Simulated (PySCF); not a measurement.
**Li2 (SMILES [Li][Li]) at 6 levels**

Wanted: a comparison of 6 runs (SVWN5/6-31G, r2SCAN/6-31G, wB97X-V/6-31G, CCSDT/6-31G, CCSDTQ/6-31G, NEVPT2(6,8)/6-31G) of Li2. The job is set up through a Python script.

The calculation is run with PySCF 2.14.0.

2 further runs of the same task are left out: 2 set aside as unsound or not needed.

## (1) Starting point

Li2 has 2 atoms, charge 0, and is taken as a singlet. SMILES: `[Li][Li]`. Geometry: the measured bond length.

Bond lengths: Li1–Li2 2.673 Å.

## (2) The energy at SVWN5/6-31G (run 1)

run.py

```python
from pyscf import gto, dft

mol = gto.M(
    atom=[
    ('Li', (0.000000, 0.000000, 0.000000)),
    ('Li', (0.000000, 0.000000, 2.672900)),
],
    max_memory=1860,
    verbose=4,
    charge=0,
    basis='6-31g',
)

mf = dft.RKS(mol)
mf.xc = 'svwn'
mf.conv_tol = 1e-10
mf.grids.level = 5
mf.kernel()
if not mf.converged:
    mf = mf.newton().run(mf.mo_coeff, mf.mo_occ)

energy = mf.e_tot
print('Final energy', energy)
```

The run is started by

```
$ OMP_NUM_THREADS=1 python run.py
```

What it wrote:

```text
PySCF version 2.14.0

[INPUT] num. atoms = 2
[INPUT] num. electrons = 6
[INPUT] charge = 0
[INPUT] spin (= nelec alpha-beta = 2S) = 0
[INPUT] symmetry False subgroup None
[INPUT] Mole.unit = angstrom
[INPUT] Symbol           X                Y                Z      unit          X                Y                Z       unit  Magmom
[INPUT]  1 Li     0.000000000000   0.000000000000   0.000000000000 AA    0.000000000000   0.000000000000   0.000000000000 Bohr   0.0
[INPUT]  2 Li     0.000000000000   0.000000000000   2.672900000000 AA    0.000000000000   0.000000000000   5.051048958350 Bohr   0.0

nuclear repulsion = 1.78180811039695
number of shells = 10
number of NR pGTOs = 44
number of NR cGTOs = 18
basis = 6-31g
ecp = {}

******** <class 'pyscf.dft.rks.RKS'> ********
method = RKS
initial guess = minao
damping factor = 0
level_shift factor = 0
DIIS = <class 'pyscf.scf.diis.CDIIS'>
diis_start_cycle = 1
diis_space = 8
diis_damp = 0
SCF conv_tol = 1e-10
SCF conv_tol_grad = None
SCF max_cycles = 50
direct_scf = True
direct_scf_tol = 1e-13
XC library pyscf.dft.libxc version 7.0.0
    S. Lehtola, C. Steigemann, M. J.T. Oliveira, and M. A.L. Marques.,  SoftwareX 7, 1–5 (2018)
XC functionals = svwn
    P. A. M. Dirac.,  Math. Proc. Cambridge Philos. Soc. 26, 376 (1930)
    F. Bloch.,  Z. Phys. 57, 545 (1929)
    S. H. Vosko, L. Wilk, and M. Nusair.,  Can. J. Phys. 58, 1200 (1980)
radial grids:
    Treutler-Ahlrichs [JCP 102, 346 (1995); DOI:10.1063/1.469408] (M4) radial grids

becke partition: Becke, JCP 88, 2547 (1988); DOI:10.1063/1.454033
pruning grids: <function nwchem_prune>
grids dens level: 5
symmetrized grids: False
atomic radii adjust function: <function treutler_atomic_radii_adjust>
small_rho_cutoff = 0
Set gradient conv threshold to 1e-05
Initial guess from minao.
tot grids = 83152
init E= -14.6977952162306
  HOMO = -0.150439879675773  LUMO = -0.0787056527963255  gap/eV = 1.95199
cycle= 1 E= -14.711129478515  delta_E= -0.0133  |g|= 0.0554  |ddm|= 0.779
  HOMO = -0.093457558575876  LUMO = -0.0492935865618954  gap/eV = 1.20176
cycle= 2 E= -14.7144631607151  delta_E= -0.00333  |g|= 0.0386  |ddm|= 0.541
  HOMO = -0.11611082614509  LUMO = -0.0626235232493074  gap/eV = 1.45546
cycle= 3 E= -14.7175368190404  delta_E= -0.00307  |g|= 0.000915  |ddm|= 0.232
  HOMO = -0.116174353648089  LUMO = -0.0632605437353331  gap/eV = 1.43986
cycle= 4 E= -14.7175396343391  delta_E= -2.82e-06  |g|= 0.000197  |ddm|= 0.00549
  HOMO = -0.116300296557028  LUMO = -0.0634224781863109  gap/eV = 1.43888
cycle= 5 E= -14.7175396992328  delta_E= -6.49e-08  |g|= 5e-06  |ddm|= 0.00176
  HOMO = -0.116306557112325  LUMO = -0.0634315564132326  gap/eV = 1.43880
cycle= 6 E= -14.7175396993057  delta_E= -7.29e-11  |g|= 1.24e-07  |ddm|= 5.69e-05
  HOMO = -0.116306611030062  LUMO = -0.0634315899424818  gap/eV = 1.43880
Extra cycle  E= -14.7175396993057  delta_E= -2.13e-14  |g|= 5.83e-08  |ddm|= 1.18e-06
converged SCF energy = -14.7175396993057
Final energy -14.717539699305721
```

Wall time 0.84 s (1 thread of Arm Neoverse V2, shared host); peak memory 0.13 GiB.

## (3) A single-point energy at r2SCAN/6-31G (run 2)

input.py

```python
from pyscf import gto, dft

mol = gto.M(
    atom='''
Li   0.000000   0.000000   0.000000
Li   0.000000   0.000000   2.672900
''',
    spin=0,
    basis='6-31g',
    verbose=3,
    max_memory=1860,
    charge=0,
)

myscf = dft.RKS(mol, xc='r2scan')
myscf.conv_tol = 1e-10
myscf.grids.level = 5
myscf.kernel()
if not myscf.converged:
    myscf = myscf.newton().run(myscf.mo_coeff, myscf.mo_occ)

etot = myscf.e_tot
print('E(%s) = %.9f' % ('R2SCAN', etot))
```

The run is started by

```
$ OMP_NUM_THREADS=1 python input.py
```

What it wrote:

```text
converged SCF energy = -14.9828041007
E(R2SCAN) = -14.982804101
```

Wall time 1.3 s (1 thread of Arm Neoverse V2, shared host); peak memory 0.17 GiB.

Runs 3 to 5 aren't shown in full; the table further down has their settings and results.

## (4) A single-point energy at NEVPT2(6,8)/6-31G (run 6)

run.py

```python
import numpy
from pyscf import gto, scf, mp, mcscf, mrpt

molecule = gto.Mole()
molecule.atom = '''
Li     0.000000     0.000000     0.000000
Li     0.000000     0.000000     5.051049
'''
molecule.charge = 0
molecule.basis = '6-31g'
molecule.unit = 'bohr'
molecule.verbose = 3
molecule.max_memory = 1860
molecule.build()

mf = scf.RHF(molecule)
mf.conv_tol = 1e-10
mf.kernel()
if not mf.converged:
    mf = mf.newton().run(mf.mo_coeff, mf.mo_occ)

pt = mp.MP2(scf.addons.convert_to_uhf(mf)).run()
noons, natorbs = mcscf.addons.make_natural_orbitals(pt)
print('natural occupations', numpy.round(noons[:40], 4))
cas = mcscf.CASSCF(mf, 8, 6)
cas.fix_spin_(ss=0.0)
cas.natorb = True
cas.kernel(natorbs)
e_pt2 = mrpt.NEVPT(cas).kernel()
e_final = cas.e_tot + e_pt2
print(f'total energy: {e_final:.8f} hartree')
```

The run is started by

```
$ OMP_NUM_THREADS=1 python run.py
```

What it wrote:

```text
converged SCF energy = -14.8657123464954
E(UMP2) = -14.8820525605416  E_corr = -0.0163402140462727
E(SCS-UMP2) = -14.8852506725926  E_corr = -0.0195383260972358
natural occupations [1.9999e+00 1.9999e+00 1.9428e+00 1.5300e-02 1.4100e-02 1.4100e-02
 9.3000e-03 1.4000e-03 1.4000e-03 6.0000e-04 5.0000e-04 2.0000e-04
 2.0000e-04 1.0000e-04 1.0000e-04 1.0000e-04 1.0000e-04 0.0000e+00]
CASSCF energy = -14.8929097968709
CASCI E = -14.8929097968709  E(CI) = -16.6747178925754  S^2 = 0.0000000
Sr    (-1)',   E = -0.00024991161577
Si    (+1)',   E = -0.00000000000000
Sijrs (0)  ,   E = 0.00000000000000
Sijr  (+1) ,   E = -0.00000000000000
Srsi  (-1) ,   E = -0.00000000000000
Srs   (-2) ,   E = -0.00018034682841
Sij   (+2) ,   E = 0.00000000000000
Sir   (0)' ,   E = -0.00000000000000
Nevpt2 Energy = -0.000430258444179
total energy: -14.89334006 hartree
```

It took 1.6 s on 1 thread of Arm Neoverse V2, shared host; peak memory 0.13 GiB.

## (5) All runs side by side

```
run              level  nlc grid  integration grid  energy (Eh)  dipole moment (D) of the reference  HOMO energy (eV)  LUMO energy (eV)  wall time
  1        SVWN5/6-31G         –                 5   -14.717540                                0.00             -3.16             -1.73     0.84 s
  2       r2SCAN/6-31G         –                 5   -14.982804                                0.00             -3.16             -1.47      1.3 s
  3      wB97X-V/6-31G         1                 5   -14.986076                                0.00             -5.28              0.14      3.6 s
  4        CCSDT/6-31G         –                 –   -14.893527                                0.00             -4.84              0.47     0.94 s
  5       CCSDTQ/6-31G         –                 –   -14.893528                                0.00             -4.84              0.47       58 s
  6  NEVPT2(6,8)/6-31G         –                 –   -14.893340                                0.00             -4.84              0.47      1.6 s
```

## (6) Summary of results

| quantity | value |
| --- | --- |
| run 6: total energy | -14.89334 Eh |
| run 6: dipole moment (Hartree–Fock density) | 0.00 D |
| run 6: HOMO energy (Hartree–Fock orbitals) | -4.84 eV |
| run 6: LUMO energy (Hartree–Fock orbitals) | 0.47 eV |
| run 6: HOMO–LUMO gap (Hartree–Fock orbitals) | 5.32 eV |

**Reading.** Over runs 1, 2, 3 the HOMO–LUMO gap runs from 1.44 eV (SVWN5/6-31G) to 5.42 eV (wB97X-V/6-31G). Totals of different functionals can't be ranked against each other. All runs together took 67 s, the longest 58 s.
